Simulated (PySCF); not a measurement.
# H2O (water) at BHLYP/aug-cc-pVTZ

What is the vertical electron affinity of H2O (water) at BHLYP/aug-cc-pVTZ? The job is set up through a Python script.

The calculation is run with PySCF 2.14.0.

2 further runs of the same task are left out: 1 that didn't finish, 1 set aside as unsound or not needed. Runs told in other sessions of the task aren't counted.

**The experiment to reproduce.**

From NIST CCCBDB, for the gas: dipole moment 1.85 D.

The runs below are set against these values where they give the same quantity.

## 1. The system as given

H2O has 3 atoms, charge 0, and is taken as a singlet. SMILES: `O`. The shape is that of a PBE0-D4/def2-TZVP optimisation.

Bond lengths: O1–H2 0.960 Å, O1–H3 0.960 Å. Angles: H2–O1–H3 105.1°.

## 2. A single-point energy at BHLYP/aug-cc-pVTZ

The input, input.py:

```python
from pyscf import gto, dft

molecule = gto.M(
    atom=[
    ('O', (-0.302700, 0.200200, -0.140600)),
    ('H', (0.466500, 0.548400, 0.315300)),
    ('H', (-0.163800, -0.748600, -0.174700)),
],
    basis='aug-cc-pvtz',
    verbose=3,
    max_memory=1860,
    spin=0,
)

myscf = dft.RKS(molecule, xc='bhandhlyp')
myscf.grids.level = 5
myscf.conv_tol = 1e-10
myscf.kernel()
if not myscf.converged:
    myscf = myscf.newton().run(myscf.mo_coeff, myscf.mo_occ)

e_tot = myscf.e_tot
print('Final energy', e_tot)
```

Started as:

```console
$ OMP_NUM_THREADS=1 python input.py
```

Output:

```text
converged SCF energy = -76.4218799973482
Final energy -76.42187999734823
```

It took 4.5 s on 1 thread of Arm Neoverse V2, shared host; peak memory 0.42 GiB.

## 3. The doublet anion

The input, input.py:

```python
from pyscf import gto, dft

mol = gto.Mole()
mol.atom = '''
O     -0.572020     0.378323    -0.265695
H      0.881557     1.036326     0.595831
H     -0.309537    -1.414649    -0.330135
'''
mol.spin = 1
mol.charge = -1
mol.verbose = 3
mol.basis = 'aug-cc-pvtz'
mol.unit = 'bohr'
mol.max_memory = 1860
mol.build()

ks = dft.UKS(mol, xc='bhandhlyp')
ks.grids.level = 5
ks.conv_tol = 1e-10
ks.kernel()
if not ks.converged:
    ks = ks.newton().run(ks.mo_coeff, ks.mo_occ)

e_final = ks.e_tot
print(f'total energy: {e_final:.8f} hartree')
```

Started as:

```console
$ OMP_NUM_THREADS=1 python input.py
```

Output:

```text
WARN: HOMO -0.0227657342465957 >= LUMO -0.0227657342465939

converged SCF energy = -76.3996376733815  <S^2> = 0.75005589  2S+1 = 2.0000559
total energy: -76.39963767 hartree
```

Run time: 8.7 s. Hardware: 1 thread of Arm Neoverse V2, shared host; peak memory 0.43 GiB.

## 4. Outcome

Level: BHLYP/aug-cc-pVTZ.

| quantity | value |
| --- | --- |
| singlet H2O: total energy | -76.42188 Eh |
| singlet H2O: dipole moment | 1.91 D |
| singlet H2O: HOMO energy | -10.91 eV |
| singlet H2O: LUMO energy | -0.07 eV |
| singlet H2O: HOMO–LUMO gap | 10.84 eV |
| doublet anion: total energy | -76.39964 Eh |
| doublet anion: HOMO energy (highest over α and β) | 1.37 eV |
| doublet anion: LUMO energy (lowest over α and β) | 3.24 eV |
| doublet anion: ⟨S²⟩ | 0.750 |
| vertical electron affinity (to the doublet anion) | -0.605 eV |

What this shows: The anion lies 0.61 eV (58.4 kJ/mol) above the neutral: the electron isn't bound at this level, and such a value depends on the basis. At BHLYP/aug-cc-pVTZ: The measured dipole moment is 1.85 D (NIST CCCBDB); the computed value is 0.06 D (3 %) too high. The HOMO (doublet anion) lies at positive energy, 1.37 eV, from the functional's self-interaction, a short basis or an electron that isn't bound; only total energies against the neutral tell.
